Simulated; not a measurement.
# AlNH2 (singlet): the correlation ladder, cc-pVDZ

Aim: climb from Hartree-Fock through coupled cluster and multireference methods for AlNH2 (singlet) at one geometry and basis, and see what each rung misses.

Method: cc-pVDZ, core rule «outside noble gas», up to 6 orbitals frozen; program: unnamed code, Gaussian basis.

The runs, in order: UHF; CCSD(T) on RHF; CCSD(T) on UHF; BCCD(T) on RHF; CISD; CCSDT(Q) on RHF; CCSDT(Q) on UHF; CCSDTQ on RHF; CASSCF and MRCISD+Q, 10 electrons in 10 orbitals; CASSCF and NEVPT4(SD), 10 electrons in 10 orbitals; CASSCF and NEVPT2, 10 electrons in 10 orbitals.

16 further runs of the same task are left out: 10 for a known fault of the program, 6 set aside as unsound or not needed.

## (1) What is computed

The geometry is a PBE0/def2-TZVP stationary point (not a proven minimum) of the parent state, kept for this charge and spin.

4 atoms, charge 0, spin multiplicity 1.

Atoms are counted from 1 here; the program's logs count them from 0.

Bond lengths: Al1–N2 1.768 Å, Al1–H3 1.611 Å, N2–H4 1.009 Å. Angles: N2–Al1–H3 113.2°, Al1–N2–H4 161.1°.

Geometry (Å):

```
Al    0.0000   -0.0849    0.6205
N     0.0000    0.0356   -1.1435
H     0.0000    1.3500    1.3538
H     0.0000    0.4271   -2.0731
```

In the tables R marks a restricted determinant and U an unrestricted one; 'valence' is the active space of 10 electrons in 10 orbitals; energies count from the table's Hartree-Fock row.

## (2) UHF

in.yaml

```yaml
crystal:
  periodic: [false, false, false]
  atoms:
    - {symbol: Al, position_ang: [0.000000, -0.084877, 0.620504]}
    - {symbol: N, position_ang: [0.000000, 0.035620, -1.143535]}
    - {symbol: H, position_ang: [0.000000, 1.349999, 1.353786]}
    - {symbol: H, position_ang: [0.000000, 0.427096, -2.073077]}
basis:
  gaussian: {orbitals: cc-pVDZ}
magnetization: {spin_polarized: true, initial_magnetization: 0}
hamiltonian: {xc: hf}
output: {orbitals: {seedname: orbitals}}
```

The run is started by

```sh
dft run in.yaml --threads 1 --pin off --events-out ev --progress --plain --max-ram 4096MiB --backend cpu
```

What it wrote:

```text
Functional definition: HF
  name "HF"
  cite "Fock, Z. Phys. 61, 126 (1930) doi:10.1007/BF01340294"
  parent pbe
  exchange = exact_x
  correlation = 0
404 factors; integrals over basis functions are off by at most 1.2e-3 eV
mean field evaluation 1: about -8085.5680 eV, gradient 3.4e1 eV
mean field evaluation 2: about -8085.5697 eV, gradient 3.4e1 eV
mean field evaluation 4: about -8092.1286 eV, gradient 5.6e0 eV
mean field evaluation 8: about -8092.4424 eV, gradient 2.7e-1 eV
mean field evaluation 16: about -8092.8168 eV, gradient 2.4e0 eV
mean field evaluation 32: about -8092.3094 eV, gradient 1.1e1 eV
mean field evaluation 64: about -8093.9969 eV, gradient 7.8e-1 eV
mean field evaluation 96: about -8089.8806 eV, gradient 4.1e0 eV
mean field evaluation 128: about -8089.2748 eV, gradient 8.1e0 eV
mean field evaluation 160: about -8094.0095 eV, gradient 7.1e-6 eV
mean field -8094.49838434 eV, -297.4673289764 hartree, gradient 2.3e-5 eV, S^2 0.981840; 8 other end points of the search recorded, 0 dependent functions left out
reference -8094.49838434 eV, -297.4673289764 hartree; 11, 11 occupied and 31, 31 virtual orbitals, 404 factors
Total energy: -8094.49838434 eV, -297.4673289764 hartree
```

Run time: 0.84 s. Hardware: 1 thread of AMD EPYC 7R13, shared host.

From the report: ⟨S²⟩ of the determinant 0.982 (pure singlet: 0.00). The determinant is far from a pure spin state, so its energy mixes those of several spin states (harmless only where they are near-degenerate, as at dissociation).

The unrestricted solution breaks the spin symmetry, so the restricted determinant is unstable here.

## (3) CCSD(T) on RHF

in.yaml, as its differences from that of step 2:

```diff
@@ -9,4 +9,3 @@
   gaussian: {orbitals: cc-pVDZ}
-magnetization: {spin_polarized: true, initial_magnetization: 0}
-hamiltonian: {xc: hf}
-output: {orbitals: {seedname: orbitals}}
+magnetization: {spin_polarized: false}
+correlation: {method: ccsd_t, electrons: outside_noble_gas}
```

Same command.

What it wrote (excerpt; [...] marks lines left out):

```text
Functional definition: HF
  name "HF"
  cite "Fock, Z. Phys. 61, 126 (1930) doi:10.1007/BF01340294"
  parent pbe
[...]
404 factors; integrals over basis functions are off by at most 1.2e-3 eV
[...]
mean field -8092.45033963 eV, -297.3920647215 hartree, gradient 2.6e-6 eV, S^2 0.000000; 5 other end points of the search recorded, 0 dependent functions left out; unrestricted orbitals would lower it
[...]
determinant -8092.45033963 eV, -297.3920647215 hartree, with singles and doubles -8100.16978156 eV, -297.6757489802 hartree
determinant -8087.97855560 eV, -297.2277296895 hartree, with singles and doubles -8093.95614809 eV, -297.4474021616 hartree
unrestricted determinant -8094.49838434 eV, -297.4673289764 hartree, S^2 0.9818
6 core orbitals not correlated: weight in the atoms' cores, before any rotation towards them, 1.000 or more for the frozen orbitals, at most 0.000 for the correlated occupied ones
reference -8092.45033963 eV, -297.3920647215 hartree; 5, 5 occupied and 31, 31 virtual orbitals, 404 factors
second order -7.41282747 eV of doubles, -0.00000000 eV of singles
cycle   1  -7.72408105 eV  change   -4.6e-3 eV  update   6.0e-3
[...]
cycle  11  -7.72864619 eV  change    2.4e-6 eV  update   1.5e-6
perturbative correction -0.55042673 eV, -0.0202278091 hartree
Total energy: -8100.72941254 eV, -297.6963150393 hartree
```

Run time: 0.84 s. Hardware: 1 thread of AMD EPYC 7R13, shared host.

From the report: correlation -8.2791 eV; T1 0.052; largest double amplitude 0.27.

## (4) CCSD(T) on UHF

in.yaml, as its differences from that of step 3:

```diff
@@ -9,3 +9,3 @@
   gaussian: {orbitals: cc-pVDZ}
-magnetization: {spin_polarized: false}
+magnetization: {spin_polarized: true, initial_magnetization: 0}
 correlation: {method: ccsd_t, electrons: outside_noble_gas}
```

Same command.

What it wrote (excerpt; [...] marks lines left out):

```text
Functional definition: HF
  name "HF"
  cite "Fock, Z. Phys. 61, 126 (1930) doi:10.1007/BF01340294"
  parent pbe
[...]
404 factors; integrals over basis functions are off by at most 1.2e-3 eV
[...]
mean field -8094.49838434 eV, -297.4673289764 hartree, gradient 2.7e-6 eV, S^2 0.981840; 13 other end points of the search recorded, 0 dependent functions left out
determinant -8094.49838434 eV, -297.4673289764 hartree, with singles and doubles -8100.31529568 eV, -297.6810965255 hartree
determinant -8094.00954725 eV, -297.4493645449 hartree, with singles and doubles -8099.61693824 eV, -297.6554323628 hartree
determinant -8092.45033963 eV, -297.3920647215 hartree, with singles and doubles -8100.17251930 eV, -297.6758495901 hartree
6 core orbitals not correlated: weight in the atoms' cores, before any rotation towards them, 1.000 or more for the frozen orbitals, at most 0.000 for the correlated occupied ones
reference -8094.49838434 eV, -297.4673289764 hartree; 5, 5 occupied and 31, 31 virtual orbitals, 404 factors
second order -4.99063027 eV of doubles, -0.00000000 eV of singles
cycle   1  -5.81940010 eV  change   -2.5e-3 eV  update   9.5e-3
[...]
cycle  14  -5.86450365 eV  change    4.4e-6 eV  update   4.6e-6
perturbative correction -0.19882850 eV, -0.0073068126 hartree
Total energy: -8100.56171650 eV, -297.6901523233 hartree
```

Wall time 4.3 s (1 thread of AMD EPYC 7R13, shared host).

From the report: ⟨S²⟩ of the determinant 0.982 (pure singlet: 0.00); correlation -6.0633 eV; T1 0.063; largest double amplitude 0.09. The determinant is far from a pure spin state, so its energy mixes those of several spin states (harmless only where they are near-degenerate, as at dissociation).

## (5) BCCD(T) on RHF

in.yaml, as its differences from that of step 4:

```diff
@@ -9,3 +9,3 @@
   gaussian: {orbitals: cc-pVDZ}
-magnetization: {spin_polarized: true, initial_magnetization: 0}
-correlation: {method: ccsd_t, electrons: outside_noble_gas}
+magnetization: {spin_polarized: false}
+correlation: {method: bccd_t, electrons: outside_noble_gas}
```

Launched as before.

What it wrote (excerpt; [...] marks lines left out):

```text
Functional definition: HF
  name "HF"
  cite "Fock, Z. Phys. 61, 126 (1930) doi:10.1007/BF01340294"
  parent pbe
[...]
404 factors; integrals over basis functions are off by at most 1.2e-3 eV
[...]
mean field -8092.45033963 eV, -297.3920647215 hartree, gradient 2.6e-6 eV, S^2 0.000000; 5 other end points of the search recorded, 0 dependent functions left out; unrestricted orbitals would lower it
[...]
determinant -8092.45033963 eV, -297.3920647215 hartree, with singles and doubles -8100.16978156 eV, -297.6757489802 hartree
determinant -8087.97855560 eV, -297.2277296895 hartree, with singles and doubles -8093.95614809 eV, -297.4474021616 hartree
unrestricted determinant -8094.49838434 eV, -297.4673289764 hartree, S^2 0.9818
6 core orbitals not correlated: weight in the atoms' cores, before any rotation towards them, 1.000 or more for the frozen orbitals, at most 0.000 for the correlated occupied ones
reference -8092.45033963 eV, -297.3920647215 hartree; 5, 5 occupied and 31, 31 virtual orbitals, 404 factors
second order -7.41282747 eV of doubles, -0.00000000 eV of singles
cycle   1  -7.55831298 eV  change    1.6e-1 eV  update   8.4e-2
[...]
cycle  13  -7.65846990 eV  change   -1.9e-6 eV  update   3.3e-6
perturbative correction -0.58084054 eV, -0.0213454962 hartree
Total energy: -8100.68965007 eV, -297.6948537955 hartree
```

It took 0.93 s on 1 thread of AMD EPYC 7R13, shared host.

From the report: correlation -8.2393 eV; largest double amplitude 0.26.

## (6) CISD

in.yaml, as its differences from that of step 5:

```diff
@@ -9,3 +9,2 @@
   gaussian: {orbitals: cc-pVDZ}
-magnetization: {spin_polarized: false}
-correlation: {method: bccd_t, electrons: outside_noble_gas}
+correlation: {active_space: {ras: {orbitals: [5, 0, 31], electrons: 10, max_holes: 2, max_particles: 2}, fixed_orbitals: true}}
```

Launched as before.

What it wrote:

```text
Functional definition: HF
  name "HF"
  cite "Fock, Z. Phys. 61, 126 (1930) doi:10.1007/BF01340294"
  parent pbe
  exchange = exact_x
  correlation = 0
404 factors; integrals over basis functions are off by at most 1.2e-3 eV
mean field evaluation 1: about -8085.5680 eV, gradient 4.9e1 eV
mean field evaluation 2: about -8085.5697 eV, gradient 4.9e1 eV
mean field evaluation 4: about -8092.1286 eV, gradient 7.9e0 eV
mean field evaluation 8: about -8092.4424 eV, gradient 3.8e-1 eV
mean field evaluation 16: about -8087.8720 eV, gradient 4.2e0 eV
mean field evaluation 32: about -8092.4444 eV, gradient 1.0e0 eV
mean field -8092.45033963 eV, -297.3920647215 hartree, gradient 2.6e-6 eV, S^2 0.000000; 5 other end points of the search recorded, 0 dependent functions left out
reference -8092.45033963 eV, -297.3920647215 hartree; 11, 11 occupied and 31, 31 virtual orbitals, 404 factors
state -8099.39568410 eV, -297.6473014231 hartree
Total energy: -8099.39568410 eV, -297.6473014231 hartree
```

Run time: 0.69 s. Hardware: 1 thread of AMD EPYC 7R13, shared host.

From the report: 17,756 determinants.

## (7) CCSDT(Q) on RHF

in.yaml, as its differences from that of step 6:

```diff
@@ -9,2 +9,3 @@
   gaussian: {orbitals: cc-pVDZ}
-correlation: {active_space: {ras: {orbitals: [5, 0, 31], electrons: 10, max_holes: 2, max_particles: 2}, fixed_orbitals: true}}
+magnetization: {spin_polarized: false}
+correlation: {method: ccsdt_q, electrons: outside_noble_gas}
```

The command is unchanged.

What it wrote (excerpt; [...] marks lines left out):

```text
Functional definition: HF
  name "HF"
  cite "Fock, Z. Phys. 61, 126 (1930) doi:10.1007/BF01340294"
  parent pbe
[...]
778 factors; integrals over basis functions are off by at most 2.5e-7 eV
[...]
mean field -8092.45043229 eV, -297.3920681269 hartree, gradient 2.6e-6 eV, S^2 0.000000; 5 other end points of the search recorded, 0 dependent functions left out; unrestricted orbitals would lower it
[...]
determinant -8092.45043229 eV, -297.3920681269 hartree, with singles and doubles -8100.16986202 eV, -297.6757519371 hartree
determinant -8087.97863782 eV, -297.2277327111 hartree, with singles and doubles -8093.95624211 eV, -297.4474056171 hartree
unrestricted determinant -8094.49847254 eV, -297.4673322179 hartree, S^2 0.9818
6 core orbitals not correlated: weight in the atoms' cores, before any rotation towards them, 1.000 or more for the frozen orbitals, at most 0.000 for the correlated occupied ones
reference -8092.45043229 eV, -297.3920681269 hartree; 5, 5 occupied and 31, 31 virtual orbitals, 778 factors
second order -7.41285132 eV of doubles, -0.00000000 eV of singles
cycle   1  -7.00570667 eV  change    4.1e-1 eV  update   2.2e-1
[...]
cycle  21  -8.27888040 eV  change    3.0e-7 eV  update   1.0e-6
perturbative correction -0.10575441 eV, -0.0038864028 hartree
Total energy: -8100.83506710 eV, -297.7001977727 hartree
```

Wall time 4.4 s (1 thread of AMD EPYC 7R13, shared host).

From the report: correlation -8.3846 eV; T1 0.059; largest double amplitude 0.37.

## (8) CCSDT(Q) on UHF

in.yaml, as its differences from that of step 7:

```diff
@@ -9,3 +9,3 @@
   gaussian: {orbitals: cc-pVDZ}
-magnetization: {spin_polarized: false}
+magnetization: {spin_polarized: true, initial_magnetization: 0}
 correlation: {method: ccsdt_q, electrons: outside_noble_gas}
```

The command is unchanged.

What it wrote (excerpt; [...] marks lines left out):

```text
Functional definition: HF
  name "HF"
  cite "Fock, Z. Phys. 61, 126 (1930) doi:10.1007/BF01340294"
  parent pbe
[...]
778 factors; integrals over basis functions are off by at most 2.5e-7 eV
[...]
mean field -8094.49847255 eV, -297.4673322179 hartree, gradient 1.9e-6 eV, S^2 0.981840; 13 other end points of the search recorded, 0 dependent functions left out
determinant -8094.49847255 eV, -297.4673322179 hartree, with singles and doubles -8100.31537579 eV, -297.6810994694 hartree
determinant -8094.00963731 eV, -297.4493678544 hartree, with singles and doubles -8099.61702345 eV, -297.6554354942 hartree
determinant -8092.45043229 eV, -297.3920681269 hartree, with singles and doubles -8100.17259885 eV, -297.6758525134 hartree
6 core orbitals not correlated: weight in the atoms' cores, before any rotation towards them, 1.000 or more for the frozen orbitals, at most 0.000 for the correlated occupied ones
reference -8094.49847255 eV, -297.4673322179 hartree; 5, 5 occupied and 31, 31 virtual orbitals, 778 factors
second order -4.99065076 eV of doubles, -0.00000000 eV of singles
cycle   1  -5.46024213 eV  change   -4.7e-1 eV  update   8.2e-2
[...]
cycle  40  -6.23704829 eV  change    3.3e-7 eV  update   2.7e-7
perturbative correction -0.09016363 eV, -0.0033134523 hartree
Total energy: -8100.82568447 eV, -297.6998529674 hartree
```

Run time: 23 s. Hardware: 1 thread of AMD EPYC 7R13, shared host; peak memory 0.32 GiB.

From the report: ⟨S²⟩ of the determinant 0.982 (pure singlet: 0.00); correlation -6.3272 eV; T1 0.121; largest double amplitude 0.39. The determinant is far from a pure spin state, so its energy mixes those of several spin states (harmless only where they are near-degenerate, as at dissociation).

[end of part 1 of 2]
